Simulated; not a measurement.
## How hard is it to compress?

A short materials screen. Bulk modulus and its pressure derivative give the pressure that a small compression needs; a soft, simple solid makes a sensitive pressure gauge, a stiff one a good anvil or seat.

The reference row is MgO. Hydrostatic compression by 5 % of the volume (V₀/V = 1.0526), no change of phase.

Data:

Where the numbers come from: B₀, B₀′: r²SCAN, Birch–Murnaghan fit of energy against volume; volume per atom: r²SCAN, relaxed cell.

The figures follow from the printed values by these rules: linear estimate = B₀ × compression; P = (B₀/B₀′)[(V₀/V)^B₀′ − 1]; modulus under load = B₀ + B₀′P; relative pressure = P/P_ref.

```tsv
crystal	B₀ (GPa)	B₀′	V (Å³/atom)	measured B₀ (GPa)	linear estimate (GPa)	Murnaghan pressure (GPa)	modulus there (GPa)	pressure (relative)
CsGeI3 (R3m, hR5)	9.54	7.1	44.23	–	0.48	0.5899	13.7	0.062
ZnSiP2 (chalcopyrite)	93.5	4.4	18.92	–	4.7	5.377	117	0.56
Cu2ZnSnS4 (I-42m, tI16)	77.4	4.8	19.81	–	3.9	4.499	99.0	0.47
CdGeAs2 (chalcopyrite)	61.1	4.6	25.26	69.9	3.1	3.532	77.3	0.37
MgO (rock salt), reference	167	4.1	9.29	170	8.4	9.527	206	1.00
```

Runs started from generated or typed cells of the structure named: ZnSiP2; MgO. Not checked to be the ambient phase: CsGeI3 (R3m, hR5). No claim is made that these are known or stable phases: Cu2ZnSnS4 (I-42m, tI16). Spin–orbit coupling is left out unless named.

Worked example:

For Cu2ZnSnS4 (I-42m, tI16), step by step:

- linear estimate: 77.4 × 5/100 = 3.9 GPa
- P = (77.4/4.8) × (1.0526^4.8 − 1) = 4.499 GPa
- modulus there: 77.4 + 4.8 × 4.499 = 99.0 GPa
- relative pressure: 4.499/9.527 = 0.47

Result:

In order of relative pressure, highest first: MgO (1.00 ± 0.051), ZnSiP2 (0.56 ± 0.029), Cu2ZnSnS4 (I-42m, tI16) (0.47 ± 0.024), CdGeAs2 (0.37 ± 0.019), CsGeI3 (R3m, hR5) (0.062 ± 0.0032). The ± follows from allowances picked for this note (B₀ 5 %, B₀′ 0.4), carried to first order and added in quadrature, each row's own inputs moving alone; ≈ joins neighbours closer than their two ± added in quadrature.

B₀, computed minus measured: CdGeAs2 −13 %, MgO −2 %. The miss passes 2.5 times the allowance (10 % at least for gaps, and where none is set) for CdGeAs2; the cause may lie in the method, in the phase or state computed, or in the measured entry.

Caveats:

B₀′ is the least certain number of such a fit, often by half a unit. Where several phases of a formula are at hand, those over 0.1 eV/atom above the lowest were not drawn (by r²SCAN where it compared them, else by the largest value; a layered or molecular lowest phase counts only with a dispersion term); other phases could lie lower still. Rows were sampled with a lean to familiar crystals, related or not, whatever their agreement with measurement; tables with many equal figures were not kept. Limits of the draw: no layered crystals, B₀′ of 2 to 8; no unfamiliar magnets, and cubic perovskites only if shown or known to be stable. As a rule kept out of such tables: 4f compounds, open-shell compounds run without a Hubbard term, cells found unstable in the tests at hand, cells close to a higher symmetry, and runs set to a pressure or over 12 % in volume from the crystal's fullest run. A dash marks a value that is not given here.

A measured value of the kinds listed is shown where the reference table holds a checked lead value of that kind for the structure, not marked there as doubtful, approximate or recalled, whatever its agreement with ours; values from the Materials Project, the COD, web pages and sources after 2024 are not used, and direct gaps only where our runs find the gap direct. Measured values: CdGeAs2 B₀ (temperature not stated), as given in Toher et al. 2017, arXiv:1611.05714. MgO B₀ (static lattice; 0 K value with the zero-point phonon effect removed), as given in Mejia-Rodriguez et al. 2018, arXiv:1807.09216. Differences from them hold thermal and zero-point effects unless the basis says static lattice.
